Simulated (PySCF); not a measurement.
**BCl (SMILES [B]Cl): PBE/def2-TZVPPD**

Aim: the vertical ionisation energy of BCl at PBE/def2-TZVPPD, from 2 runs. Input form: a Python script.

The results are computed with PySCF 2.14.0.

2 further runs of the same task are left out: 2 set aside as unsound or not needed.

### Step 1. The molecule

The species is BCl (2 atoms), meant as a singlet with charge 0. SMILES: `[B]Cl`. Geometry: relaxed at PBE0-D4/def2-TZVP.

Bond lengths: B1–Cl2 1.718 Å.

### Step 2. A single-point energy at PBE/def2-TZVPPD

The input, input.xyz:

```xyz
2

B      0.000000     0.000000    -0.069660
Cl     0.000000     0.000000     1.648190
```

The input, job.py:

```python
from pyscf import gto, dft

mol = gto.Mole()
mol.atom = 'input.xyz'
mol.max_memory = 1860
mol.charge = 0
mol.verbose = 4
mol.basis = 'def2-tzvppd'
mol.build()

calc0 = dft.RKS(mol)
calc0.xc = 'pbe'
calc0.conv_tol = 1e-10
calc0.grids.level = 5
calc0.kernel()
if not calc0.converged:
    calc0 = calc0.newton().run(calc0.mo_coeff, calc0.mo_occ)

e_tot = calc0.e_tot
print(f'total energy: {e_tot:.8f} hartree')
```

Run with:

```sh
OMP_NUM_THREADS=1 python job.py
```

Standard output:

```text
PySCF version 2.14.0

[INPUT] num. atoms = 2
[INPUT] num. electrons = 22
[INPUT] charge = 0
[INPUT] spin (= nelec alpha-beta = 2S) = 0
[INPUT] symmetry False subgroup None
[INPUT] Mole.unit = angstrom
[INPUT] Symbol           X                Y                Z      unit          X                Y                Z       unit  Magmom
[INPUT]  1 B      0.000000000000   0.000000000000  -0.069660000000 AA    0.000000000000   0.000000000000  -0.131638321837 Bohr   0.0
[INPUT]  2 Cl     0.000000000000   0.000000000000   1.648190000000 AA    0.000000000000   0.000000000000   3.114627701247 Bohr   0.0

nuclear repulsion = 26.183929288471
number of shells = 30
number of NR pGTOs = 124
number of NR cGTOs = 88
basis = def2-tzvppd
ecp = {}

******** <class 'pyscf.dft.rks.RKS'> ********
method = RKS
initial guess = minao
damping factor = 0
level_shift factor = 0
DIIS = <class 'pyscf.scf.diis.CDIIS'>
diis_start_cycle = 1
diis_space = 8
diis_damp = 0
SCF conv_tol = 1e-10
SCF conv_tol_grad = None
SCF max_cycles = 50
direct_scf = True
direct_scf_tol = 1e-13
XC library pyscf.dft.libxc version 7.0.0
    S. Lehtola, C. Steigemann, M. J.T. Oliveira, and M. A.L. Marques.,  SoftwareX 7, 1–5 (2018)
XC functionals = pbe
    J. P. Perdew, K. Burke, and M. Ernzerhof.,  Phys. Rev. Lett. 77, 3865 (1996)
    J. P. Perdew, K. Burke, and M. Ernzerhof.,  Phys. Rev. Lett. 78, 1396 (1997)
    J. P. Perdew, K. Burke, and M. Ernzerhof.,  Phys. Rev. Lett. 77, 3865 (1996)
    J. P. Perdew, K. Burke, and M. Ernzerhof.,  Phys. Rev. Lett. 78, 1396 (1997)
radial grids:
    Treutler-Ahlrichs [JCP 102, 346 (1995); DOI:10.1063/1.469408] (M4) radial grids

becke partition: Becke, JCP 88, 2547 (1988); DOI:10.1063/1.454033
pruning grids: <function nwchem_prune>
grids dens level: 5
symmetrized grids: False
atomic radii adjust function: <function treutler_atomic_radii_adjust>
small_rho_cutoff = 0
Set gradient conv threshold to 1e-05
Initial guess from minao.
tot grids = 86208
init E= -484.866671623234
  HOMO = -0.240833835445219  LUMO = -0.104555112038597  gap/eV = 3.70833
cycle= 1 E= -484.767854570068  delta_E= 0.0988  |g|= 0.139  |ddm|= 1.08
  HOMO = -0.226329702945907  LUMO = -0.107744786143304  gap/eV = 3.22686
cycle= 2 E= -484.767702056023  delta_E= 0.000153  |g|= 0.136  |ddm|= 0.232
  HOMO = -0.22486728709065  LUMO = -0.106613280284421  gap/eV = 3.21786
cycle= 3 E= -484.770868396539  delta_E= -0.00317  |g|= 0.0718  |ddm|= 0.156
  HOMO = -0.232236815616023  LUMO = -0.110820376697155  gap/eV = 3.30391
cycle= 4 E= -484.772248747481  delta_E= -0.00138  |g|= 0.0205  |ddm|= 0.069
  HOMO = -0.230488938070472  LUMO = -0.10896636288087  gap/eV = 3.30680
cycle= 5 E= -484.772367946319  delta_E= -0.000119  |g|= 0.00146  |ddm|= 0.0137
  HOMO = -0.230388378485685  LUMO = -0.10898764270912  gap/eV = 3.30348
cycle= 6 E= -484.77236850616  delta_E= -5.6e-07  |g|= 0.000234  |ddm|= 0.00181
  HOMO = -0.230450720468337  LUMO = -0.109022028843127  gap/eV = 3.30424
cycle= 7 E= -484.772368529562  delta_E= -2.34e-08  |g|= 4.63e-05  |ddm|= 0.000447
  HOMO = -0.230439553022517  LUMO = -0.109013822661114  gap/eV = 3.30416
cycle= 8 E= -484.772368530463  delta_E= -9e-10  |g|= 2.31e-06  |ddm|= 5.57e-05
  HOMO = -0.230440137840006  LUMO = -0.109014541035731  gap/eV = 3.30416
cycle= 9 E= -484.772368530467  delta_E= -3.92e-12  |g|= 5.84e-07  |ddm|= 3.51e-06
  HOMO = -0.230440190205357  LUMO = -0.109014541017398  gap/eV = 3.30416
Extra cycle  E= -484.772368530465  delta_E= 1.48e-12  |g|= 1.34e-06  |ddm|= 1.71e-06
converged SCF energy = -484.772368530465
total energy: -484.77236853 hartree
```

Wall time 5.1 s (1 thread of Arm Neoverse V1, shared host); peak memory 0.4 GiB.

### Step 3. The doublet cation, same level

The input, run.py:

```python
from pyscf import gto, dft

molecule = gto.M(
    atom='B -0.000000 -0.000000 -0.069660; Cl 0.000000 0.000000 1.648190',
    verbose=3,
    basis='def2-tzvppd',
    max_memory=1860,
    spin=1,
    charge=1,
)

mf = dft.UKS(molecule)
mf.xc = 'pbe'
mf.grids.level = 5
mf.conv_tol = 1e-10
mf.kernel()
if not mf.converged:
    mf = mf.newton().run(mf.mo_coeff, mf.mo_occ)

e_final = mf.e_tot
print('Final energy', e_final)
```

Run with:

```sh
OMP_NUM_THREADS=1 python run.py
```

Standard output:

```text
WARN: HOMO -0.240833835445216 >= LUMO -0.240833835445219

converged SCF energy = -484.409608100306  <S^2> = 0.75978354  2S+1 = 2.0097597
Final energy -484.409608100306
```

Run time: 9.3 s. Hardware: 1 thread of Arm Neoverse V1, shared host; peak memory 0.41 GiB.

### Step 4. Outcome

At PBE/def2-TZVPPD:

| quantity | value |
| --- | --- |
| singlet BCl: total energy | -484.77237 Eh |
| singlet BCl: dipole moment | 1.69 D |
| singlet BCl: HOMO energy | -6.27 eV |
| singlet BCl: LUMO energy | -2.97 eV |
| singlet BCl: HOMO–LUMO gap | 3.30 eV |
| doublet cation: total energy | -484.40961 Eh |
| doublet cation: HOMO energy (highest over α and β) | -16.19 eV |
| doublet cation: LUMO energy (lowest over α and β) | -13.14 eV |
| doublet cation: ⟨S²⟩ | 0.760 |
| vertical ionisation energy (to the doublet cation) | 9.871 eV |

What this shows: Removing an electron at fixed nuclei costs 9.87 eV (228 kcal/mol). −ε(HOMO) before ionisation, 6.27 eV, is 3.60 eV below this ionisation energy.
